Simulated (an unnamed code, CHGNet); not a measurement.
# How well does each level of theory give the formation enthalpy of tetradymite Bi2Se3?

Reference value: -0.291 ± 0.007 eV/atom (measured, 298 K, copied from a table, unchecked, no zero-point or thermal correction; as tabulated in Wang et al. (2021), doi:10.1038/s41598-021-94550-5).

| level (code) | value (eV/atom) | difference (eV/atom) |
|---|---|---|
| CHGNet-r²SCAN | -0.452 | -0.161 |
| LDA (unnamed code) | -0.366 | -0.075 |
| PBE (unnamed code) | -0.392 | -0.101 |
| PBEsol (unnamed code) | -0.379 | -0.088 |
| revPBE (unnamed code) | -0.368 | -0.077 |
| PBE-D3(BJ) (unnamed code) | -0.402 | -0.111 |
| r²SCAN (unnamed code) | -0.431 | -0.140 |
| r²SCAN+rVV10 (unnamed code) | -0.439 | -0.148 |
| HSE06 (unnamed code) | -0.390 | -0.099 |

Once the reference is moved by up to 0.100 eV/atom (a margin picked here for doubts on the reference and the settings, and for temperature and zero-point motion) and values within 0.010 eV/atom count as equal, the nearest can be LDA (-0.075 eV/atom), revPBE (-0.077 eV/atom), PBEsol (-0.088 eV/atom), HSE06 (-0.099 eV/atom), PBE (-0.101 eV/atom) or, just at the edge, PBE-D3(BJ) (-0.111 eV/atom). Of all levels in the table CHGNet-r²SCAN (-0.161 eV/atom) misses by most.

The measured value isn't corrected to a static lattice, so vibrations enter the comparison.  Density-functional levels without +SOC have no spin–orbit coupling, which shifts binding energies of heavy elements. LDA: LDA has no dispersion term either, though it tends to give short spacings of layers, chains or molecules. PBE, PBEsol, revPBE, r²SCAN, HSE06: the cell comes from a level without a dispersion term, which matters for the spacing of layers, chains or molecules. PBE, revPBE, r²SCAN, HSE06: the relaxed cell of Bi2Se3 lies over 5 % above the measured volume. With revPBE the layers are nearly unbound (c = 38.4 Å). revPBE: the chains of the selenium reference have drifted apart too (63 Å³/atom, over twice the measured volume), so its small difference doesn't show a good description of the bonding. HSE06: exact exchange on metals is sensitive to the k mesh and can open a false gap. HSE06: the run warned that the count of filled bands differs between k points. Each level is taken at its own relaxed cell, except that HSE06's bismuth reference comes from a single-point run. The unnamed code's density-functional and Hartree–Fock values are scalar-relativistic unless marked +SOC, with PAW data made under PBE.

Machine-learned potentials (CHGNet-r²SCAN) are trained on DFT data: a solid inside that data is no test of them.

Differences are worked out from the printed values.

The unnamed code is a program for electronic structure.
